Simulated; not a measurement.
**SiH4 (triplet): one geometry, many settings**

Aim: run SiH4 (triplet) at one geometry under a spread of methods and options, and see what each costs and gives.

Method: the settings change from run to run; program: unnamed code, Gaussian basis.

28 further runs of the same task are left out: 11 for a known fault of the program, 6 that didn't finish, 11 set aside as unsound or not needed.

## 1. The system

The geometry is a PBE0/def2-TZVPD stationary point (not a proven minimum) of the parent state, kept for this charge and spin.

5 atoms, charge 0, spin multiplicity 3.

Atoms are counted from 1 here; the program's logs count them from 0.

Bond lengths: Si1–H2 1.502 Å, Si1–H3 1.502 Å, Si1–H4 1.502 Å, Si1–H5 1.502 Å. Angles: H2–Si1–H3 109.5°, H2–Si1–H4 109.5°, H2–Si1–H5 109.5°, H3–Si1–H4 109.5°, H3–Si1–H5 109.5°, H4–Si1–H5 109.5°.

Coordinates:

```xyz
5
charge 0, multiplicity 3
Si    0.00000    0.00000    0.00000
H     0.86467    0.86812    0.86945
H    -0.86997   -0.86690    0.86538
H    -0.86486    0.86672   -0.87068
H     0.87016   -0.86794   -0.86415
```

## 2. MRCISD+Q(8,5)/cc-pVDZ

Input file in.yaml:

```yaml
crystal:
  periodic: [false, false, false]
  atoms:
    - {symbol: Si, position_ang: [0.000000, 0.000000, 0.000000]}
    - {symbol: H, position_ang: [0.864673, 0.868123, 0.869455]}
    - {symbol: H, position_ang: [-0.869974, -0.866902, 0.865375]}
    - {symbol: H, position_ang: [-0.864856, 0.866715, -0.870676]}
    - {symbol: H, position_ang: [0.870158, -0.867936, -0.864154]}
basis:
  gaussian: {orbitals: cc-pVDZ}
magnetization: {spin_polarized: false, initial_magnetization: 2}
correlation: {method: fic_mrcisd_q, electrons: valence, active_space: {window: {electrons: 8, orbitals: 5}, states: [{multiplicity: 3, weights: [1, 0.5, 1]}]}}
```

On the command line:

```bash
> dft run in.yaml --threads 1 --pin off --events-out ev --progress --plain --max-ram 2393MiB
```

The log of the run, shortened:

```text
Functional definition: HF
  name "HF"
  cite "Fock, Z. Phys. 61, 126 (1930) doi:10.1007/BF01340294"
  parent pbe
[...]
725 factors; integrals over basis functions are off by at most 1.9e-7 eV
[...]
a density is far from that of the atoms, so the factors are made again for it
740 factors; integrals over basis functions are off by at most 1.8e-7 eV
[...]
mean field -7916.35480282 eV, -290.9206731056 hartree, gradient 2.4e-6 eV, S^2 2.000000; 21 other end points of the search recorded, 0 dependent functions left out
reference -7915.85256416 eV, -290.9022161751 hartree; 10, 8 occupied and 28, 30 virtual orbitals, 740 factors
state -7915.56237893 eV, -290.8915520649 hartree
state -7915.02816854 eV, -290.8719201949 hartree
state -7915.02816828 eV, -290.8719201856 hartree
contracted CI cycle   1: correlation 0.00000000 eV, 0.0000000000 hartree, residual 1.46e1 eV
contracted CI cycle   2: correlation -4.00005112 eV, -0.1469991674 hartree, residual 2.83e0 eV
contracted CI cycle   3: correlation -4.18423373 eV, -0.1537677533 hartree, residual 7.51e-1 eV
contracted CI cycle   4: correlation -4.19878344 eV, -0.1543024455 hartree, residual 2.25e-1 eV
contracted CI cycle   5: correlation -4.20027389 eV, -0.1543572184 hartree, residual 9.13e-2 eV
contracted CI cycle   6: correlation -4.20053204 eV, -0.1543667051 hartree, residual 3.74e-2 eV
[...]
contracted CI cycle  12: correlation -4.27934677 eV, -0.1572630933 hartree, residual 4.06e-4 eV
contracted CI cycle   1: correlation 0.00000000 eV, 0.0000000000 hartree, residual 1.49e1 eV
contracted CI cycle   2: correlation -4.07165751 eV, -0.1496306537 hartree, residual 2.86e0 eV
contracted CI cycle   3: correlation -4.26171334 eV, -0.1566150766 hartree, residual 7.26e-1 eV
contracted CI cycle   4: correlation -4.27512929 eV, -0.1571081035 hartree, residual 2.40e-1 eV
contracted CI cycle   5: correlation -4.27752635 eV, -0.1571961939 hartree, residual 1.48e-1 eV
contracted CI cycle   6: correlation -4.27840445 eV, -0.1572284634 hartree, residual 7.47e-2 eV
contracted CI cycle   7: correlation -4.27855842 eV, -0.1572341216 hartree, residual 2.47e-2 eV
contracted CI cycle   8: correlation -4.27857500 eV, -0.1572347312 hartree, residual 8.29e-3 eV
contracted CI cycle   9: correlation -4.27857716 eV, -0.1572348106 hartree, residual 3.40e-3 eV
contracted CI cycle  10: correlation -4.27857756 eV, -0.1572348251 hartree, residual 1.66e-3 eV
contracted CI cycle  11: correlation -4.27857766 eV, -0.1572348287 hartree, residual 7.56e-4 eV
contracted CI cycle  12: correlation -4.27857767 eV, -0.1572348293 hartree, residual 2.46e-4 eV
state -7915.02816854 eV, -290.8719201949 hartree; corrected -7919.83010038 eV, -291.0483879352 hartree
state -7915.02816828 eV, -290.8719201856 hartree; corrected -7919.83010012 eV, -291.0483879259 hartree
an earlier search ended where averaged states of different weights were degenerate, so these states were given the mean of their weights and the orbitals were optimised with it
Total energy: -7920.02404493 eV, -291.0555152662 hartree
```

It took 3.6 s on 1 thread of Arm Neoverse V2, shared host.

From the report: 17 determinants; active occupations (of the averaged states) 2.00, 1.70, 1.70, 1.60, 1.00.

## 3. MP2 on UHF/def2-mTZVP

Input file in.yaml:

```yaml
crystal:
  periodic: [false, false, false]
  atoms:
    - {symbol: Si, position_ang: [0.000000, 0.000000, 0.000000]}
    - {symbol: H, position_ang: [0.864673, 0.868123, 0.869455]}
    - {symbol: H, position_ang: [-0.869974, -0.866902, 0.865375]}
    - {symbol: H, position_ang: [-0.864856, 0.866715, -0.870676]}
    - {symbol: H, position_ang: [0.870158, -0.867936, -0.864154]}
basis:
  gaussian: {orbitals: def2-mTZVP}
magnetization: {spin_polarized: true, initial_magnetization: 2}
correlation: {method: mp2, electrons: valence}
scf: {lower_state_search: full}
output: {forces: true}
```

Launched as before.

The log of the run, shortened:

```text
Functional definition: HF
  name "HF"
  cite "Fock, Z. Phys. 61, 126 (1930) doi:10.1007/BF01340294"
  parent pbe
[...]
329 factors; integrals over basis functions are off by at most 5.7e-4 eV
[...]
mean field -7916.40376149 eV, -290.9224723036 hartree, gradient 2.9e-6 eV, S^2 2.004952; 30 other end points of the search recorded, 0 dependent functions left out
5 core orbitals not correlated: weight in the atoms' cores, before any rotation towards them, 1.000 or more for the frozen orbitals, at most 0.000 for the correlated occupied ones
reference -7916.40376149 eV, -290.9224723036 hartree; 5, 3 occupied and 24, 26 virtual orbitals, 329 factors
second order -2.19989779 eV of doubles, -0.00000000 eV of singles
[...]
WARN: the results are in doubt because the forces break the atoms' symmetry
Total energy: -7918.60365928 eV, -291.0033170561 hartree
Atom 0 at     0.000000     0.000000     0.000000 Å, force     6.012441    -6.025364     6.052895 eV/Å
Atom 1 at     0.864673     0.868123     0.869455 Å, force    -0.484864     0.288613    -0.488009 eV/Å
Atom 2 at    -0.869974    -0.866902     0.865375 Å, force    -0.287572     0.485948    -0.487544 eV/Å
Atom 3 at    -0.864856     0.866715    -0.870676 Å, force    -4.754518     4.764737    -4.786510 eV/Å
Atom 4 at     0.870158    -0.867936    -0.864154 Å, force    -0.485487     0.486065    -0.290832 eV/Å
Dipole moment:    -0.274219     0.274808    -0.276064 e Å
In doubt: the forces break the atoms' symmetry
```

Wall time 1.2 s (1 thread of Arm Neoverse V2, shared host).

From the report: ⟨S²⟩ of the determinant 2.005 (pure triplet: 2.00). The program marks this result as in doubt; its last lines say why.

## 4. CISD/6-31++G**

in.yaml: that of step 3 with these lines changed.

```diff
@@ -9,6 +9,4 @@
 basis:
-  gaussian: {orbitals: def2-mTZVP}
-magnetization: {spin_polarized: true, initial_magnetization: 2}
-correlation: {method: mp2, electrons: valence}
-scf: {lower_state_search: full}
-output: {forces: true}
+  gaussian: {orbitals: "6-31++G**"}
+magnetization: {spin_polarized: false, initial_magnetization: 2}
+correlation: {active_space: {ras: {orbitals: [3, 2, 37], electrons: 8, max_holes: 2, max_particles: 2}, fixed_orbitals: true}}
```

Launched as before.

The log of the run, shortened:

```text
Functional definition: HF
  name "HF"
  cite "Fock, Z. Phys. 61, 126 (1930) doi:10.1007/BF01340294"
  parent pbe
[...]
417 factors; integrals over basis functions are off by at most 9.4e-4 eV
[...]
mean field -7916.33183304 eV, -290.9198289819 hartree, gradient 4.7e-6 eV, S^2 2.000000; 21 other end points of the search recorded, 0 dependent functions left out
reference -7916.33183304 eV, -290.9198289819 hartree; 10, 8 occupied and 37, 39 virtual orbitals, 417 factors
state -7919.66394260 eV, -291.0422817495 hartree
Total energy: -7919.66394260 eV, -291.0422817495 hartree
```

It took 3.2 s on 1 thread of Arm Neoverse V2, shared host.

From the report: 57,780 determinants.

## 5. MRCISD+Q(8,6)/6-31G*

in.yaml: that of step 4 with these lines changed.

```diff
@@ -9,4 +9,5 @@
 basis:
-  gaussian: {orbitals: "6-31++G**"}
+  gaussian: {orbitals: "6-31G*"}
 magnetization: {spin_polarized: false, initial_magnetization: 2}
-correlation: {active_space: {ras: {orbitals: [3, 2, 37], electrons: 8, max_holes: 2, max_particles: 2}, fixed_orbitals: true}}
+correlation: {method: fic_mrcisd_q, electrons: valence, active_space: {window: {electrons: 8, orbitals: 6}, states: [{multiplicity: 3, weights: [0.5, 0.5, 1]}], root: 2}}
+scf: {lower_state_search: light}
```

Launched as before.

The log of the run, shortened:

```text
Functional definition: HF
  name "HF"
  cite "Fock, Z. Phys. 61, 126 (1930) doi:10.1007/BF01340294"
  parent pbe
[...]
521 factors; integrals over basis functions are off by at most 2.6e-8 eV
[...]
mean field -7915.54035287 eV, -290.8907426219 hartree, gradient 1.9e-6 eV, S^2 2.000000; 22 other end points of the search recorded, 0 dependent functions left out
reference -7914.96038289 eV, -290.8694291183 hartree; 10, 8 occupied and 17, 19 virtual orbitals, 521 factors
state -7915.50014127 eV, -290.8892648729 hartree
state -7915.39008313 eV, -290.8852203109 hartree
state -7914.68314078 eV, -290.8592406587 hartree
contracted CI cycle   1: correlation 0.00000000 eV, 0.0000000000 hartree, residual 1.15e1 eV
contracted CI cycle   2: correlation -2.66581047 eV, -0.0979667280 hartree, residual 2.35e0 eV
[...]
contracted CI cycle   6: correlation -2.96779136 eV, -0.1090643207 hartree, residual 1.12e-1 eV
contracted CI cycle   7: correlation -2.96813220 eV, -0.1090768465 hartree, residual 4.04e-2 eV
contracted CI cycle   8: correlation -2.96818685 eV, -0.1090788548 hartree, residual 1.84e-2 eV
contracted CI cycle   9: correlation -2.96819812 eV, -0.1090792688 hartree, residual 8.30e-3 eV
contracted CI cycle  10: correlation -2.96820007 eV, -0.1090793405 hartree, residual 3.33e-3 eV
contracted CI cycle  11: correlation -2.96820038 eV, -0.1090793522 hartree, residual 1.27e-3 eV
contracted CI cycle  12: correlation -2.96820043 eV, -0.1090793538 hartree, residual 4.27e-4 eV
state -7914.68314078 eV, -290.8592406587 hartree; corrected -7917.98763600 eV, -290.9806786181 hartree
an earlier search ended where averaged states of different weights were degenerate, so these states were given the mean of their weights and the orbitals were optimised with it; in the result, neighbours among these states lie up to 7.1e-1 eV apart
Total energy: -7917.98763600 eV, -290.9806786181 hartree
```

Wall time 2.6 s (1 thread of Arm Neoverse V2, shared host).

From the report: 125 determinants; active occupations (of the averaged states) 2.00, 1.99, 1.62, 1.36, 0.75, 0.28.

## 6. CCSD(T) on UHF/aug-cc-pVDZ

Input file in.yaml:

```yaml
crystal:
  periodic: [false, false, false]
  atoms:
    - {symbol: Si, position_ang: [0.000000, 0.000000, 0.000000]}
    - {symbol: H, position_ang: [0.864673, 0.868123, 0.869455]}
    - {symbol: H, position_ang: [-0.869974, -0.866902, 0.865375]}
    - {symbol: H, position_ang: [-0.864856, 0.866715, -0.870676]}
    - {symbol: H, position_ang: [0.870158, -0.867936, -0.864154]}
basis:
  gaussian: {orbitals: aug-cc-pVDZ}
magnetization: {spin_polarized: true, initial_magnetization: 2}
correlation: {method: ccsd_t, electrons: valence}
accuracy: high
output: {forces: true}
```

The command is unchanged.

The log of the run, shortened:

```text
Functional definition: HF
  name "HF"
  cite "Fock, Z. Phys. 61, 126 (1930) doi:10.1007/BF01340294"
  parent pbe
[...]
1262 factors; integrals over basis functions are off by at most 3.8e-9 eV
[...]
mean field -7916.78743913 eV, -290.9365721969 hartree, gradient 1.7e-8 eV, S^2 2.004906; 38 other end points of the search recorded, 0 dependent functions left out
determinant -7916.78743913 eV, -290.9365721969 hartree, with singles and doubles -7920.70904294 eV, -291.0806884786 hartree
determinant -7916.47739141 eV, -290.9251781533 hartree, with singles and doubles -7920.63790583 eV, -291.0780742380 hartree
determinant -7916.46073386 eV, -290.9245659994 hartree, with singles and doubles -7920.33446469 eV, -291.0669229817 hartree
determinant -7916.43865339 eV, -290.9237545571 hartree, with singles and doubles -7920.31563592 eV, -291.0662310372 hartree
[...]
reference -7916.78743913 eV, -290.9365721969 hartree; 5, 3 occupied and 53, 55 virtual orbitals, 1262 factors
second order -3.05428411 eV of doubles, -0.00000000 eV of singles
cycle   1  -3.92681545 eV  change    3.2e-8 eV  update   3.7e-6
[...]
cycle  26  -3.92681611 eV  change   1.7e-10 eV  update  9.2e-10
perturbative correction -0.12703862 eV, -0.0046685833 hartree
[...]
WARN: the results are in doubt because the forces break the atoms' symmetry
Total energy: -7920.84129387 eV, -291.0855486105 hartree
Atom 0 at     0.000000     0.000000     0.000000 Å, force     4.925499    -4.936086     4.958642 eV/Å
Atom 1 at     0.864673     0.868123     0.869455 Å, force    -0.185006     0.490079    -0.186433 eV/Å
Atom 2 at    -0.869974    -0.866902     0.865375 Å, force    -0.489680     0.185339    -0.187150 eV/Å
Atom 3 at    -0.864856     0.866715    -0.870676 Å, force    -4.066770     4.075511    -4.094136 eV/Å
Atom 4 at     0.870158    -0.867936    -0.864154 Å, force    -0.184043     0.185157    -0.490923 eV/Å
Dipole moment:    -0.194998     0.195417    -0.196311 e Å
In doubt: the forces break the atoms' symmetry
```

Wall time 72 s (1 thread of Arm Neoverse V2, shared host); peak memory 0.53 GiB.

From the report: ⟨S²⟩ of the determinant 2.005 (pure triplet: 2.00); correlation -4.0539 eV; T1 0.066; largest double amplitude 0.04. The program marks this result as in doubt; its last lines say why.

## 7. The runs in one table

 † marks a result that the program doubts.

| level | correlated | functions | energy (eV) | time |
| --- | --- | --- | --- | --- |
| MRCISD+Q(8,5)/cc-pVDZ (mean of several states) | valence | 38 | -7920.0240 | 3.6 s |
| MP2 on UHF/def2-mTZVP † | valence | 34 | -7918.6037 | 1.2 s |
| CISD/6-31++G** | valence | 47 | -7919.6639 | 3.2 s |
| MRCISD+Q(8,6)/6-31G* (excited root 2 of an average) | valence | 27 | -7917.9876 | 2.6 s |
| CCSD(T) on UHF/aug-cc-pVDZ † | valence | 63 | -7920.8413 | 72 s |

## 8. Results

| quantity | value |
| --- | --- |
| runs | 5 |
| quickest | MP2 on UHF/def2-mTZVP †, 1.2 s |
| slowest | CCSD(T) on UHF/aug-cc-pVDZ †, 72 s |

What this shows: Total energies in different bases, with other cores or another treatment of relativity can't be set against each other. CCSD(T) on UHF/aug-cc-pVDZ † took 60 times as long as MP2 on UHF/def2-mTZVP †; the jobs differ in more than the method.
